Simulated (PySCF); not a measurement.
# C2H6O (dimethyl ether): B3LYP/6-311+G(d,p)

What is the vertical ionisation energy of C2H6O (dimethyl ether) at B3LYP/6-311+G**? Input form: a Python script.

Program for the calculation: PySCF 2.14.0.

**The experiment to reproduce.**

NIST CCCBDB quotes, for the gas: dipole moment 1.3 D.

The runs below are set against these values where they give the same quantity.

## Step 1: The molecule

C2H6O: 9 atoms, total charge 0, spin state singlet. SMILES: `COC`. The coordinates come from a PBE0-D4/def2-TZVP relaxation.

Bond lengths: C1–O2 1.399 Å, O2–C3 1.399 Å, C1–H4 1.100 Å, C1–H5 1.090 Å, C1–H6 1.100 Å, C3–H7 1.100 Å, C3–H8 1.090 Å, C3–H9 1.100 Å. Some angles: C1–O2–C3 112.1°, O2–C1–H4 111.6°, O2–C1–H5 107.7°, O2–C1–H6 111.6°, O2–C3–H7 111.6°, O2–C3–H8 107.7°, O2–C3–H9 111.6°, H4–C1–H5 108.9°, H4–C1–H6 108.2°, H5–C1–H6 108.9°.

## Step 2: The energy at B3LYP/6-311+G(d,p)

geometry.xyz

```xyz
9
C2H6O
C     -0.413190     0.872670    -0.645330
O      0.563380    -0.127830    -0.595980
C      0.479050    -0.887610     0.575660
H     -1.427650     0.449000    -0.618190
H     -0.283130     1.417120    -1.580990
H     -0.312930     1.577090     0.193180
H     -0.493490    -1.394000     0.659910
H      1.266920    -1.640470     0.540090
H      0.621040    -0.265980     1.471640
```

job.py

```python
from pyscf import gto, dft

mol = gto.Mole()
mol.atom = 'geometry.xyz'
mol.basis = '6-311+g**'
mol.charge = 0
mol.verbose = 3
mol.max_memory = 1860
mol.spin = 0
mol.build()

ks = dft.RKS(mol, xc='b3lyp')
ks.conv_tol = 1e-10
ks.grids.level = 4
ks.kernel()
if not ks.converged:
    ks = ks.newton().run(ks.mo_coeff, ks.mo_occ)

e_final = ks.e_tot
print(f'total energy: {e_final:.8f} hartree')
```

Command:

```bash
$ OMP_NUM_THREADS=1 python job.py
```

Output:

```text
converged SCF energy = -155.076775576224
total energy: -155.07677558 hartree
```

Wall time 12 s (1 thread of Arm Neoverse V2, shared host); peak memory 0.5 GiB.

## Step 3: The doublet cation

run.py

```python
from pyscf import gto, dft

mol = gto.Mole()
mol.atom = '''
C   -0.413190   0.872670  -0.645330
O    0.563380  -0.127830  -0.595980
C    0.479050  -0.887610   0.575660
H   -1.427650   0.449000  -0.618190
H   -0.283130   1.417120  -1.580990
H   -0.312930   1.577090   0.193180
H   -0.493490  -1.394000   0.659910
H    1.266920  -1.640470   0.540090
H    0.621040  -0.265980   1.471640
'''
mol.basis = '6-311+g**'
mol.spin = 1
mol.verbose = 4
mol.charge = 1
mol.max_memory = 1860
mol.build()

myscf = dft.UKS(mol, xc='b3lyp')
myscf.conv_tol = 1e-10
myscf.grids.level = 4
myscf.kernel()
if not myscf.converged:
    myscf = myscf.newton().run(myscf.mo_coeff, myscf.mo_occ)

e_tot = myscf.e_tot
print(f'total energy: {e_tot:.8f} hartree')
```

Command:

```bash
$ OMP_NUM_THREADS=1 python run.py
```

Output:

```text
PySCF version 2.14.0

[... 58 lines left out ...]
WARN: HOMO -0.337374205268549 >= LUMO -0.337374205268542
[... 46 lines left out ...]
converged SCF energy = -154.709214027028  <S^2> = 0.75414187  2S+1 = 2.0041376
total energy: -154.70921403 hartree
```

It took 24 s on 1 thread of Arm Neoverse V2, shared host; peak memory 0.52 GiB.

## Step 4: Outcome

Level: B3LYP/6-311+G**.

| quantity | value |
| --- | --- |
| singlet C2H6O: total energy | -155.07678 Eh |
| singlet C2H6O: dipole moment | 1.41 D |
| singlet C2H6O: HOMO energy | -7.23 eV |
| singlet C2H6O: LUMO energy | 0.17 eV |
| singlet C2H6O: HOMO–LUMO gap | 7.40 eV |
| doublet cation: total energy | -154.70921 Eh |
| doublet cation: HOMO energy (highest over α and β) | -16.73 eV |
| doublet cation: LUMO energy (lowest over α and β) | -12.80 eV |
| doublet cation: ⟨S²⟩ | 0.754 |
| vertical ionisation energy (to the doublet cation) | 10.002 eV |

In words: Removing an electron at fixed nuclei costs 10.00 eV (231 kcal/mol). −ε(HOMO) before ionisation, 7.23 eV, is 2.77 eV below this ionisation energy. At B3LYP/6-311+G**: Experiment gives 1.30 D for the dipole moment (NIST CCCBDB), so the computed value is 0.11 D (8 %) too high. Mulliken charges (doublet cation) run from -0.31 on C1 to +0.25 on H4; in a basis this large or diffuse they mean little.
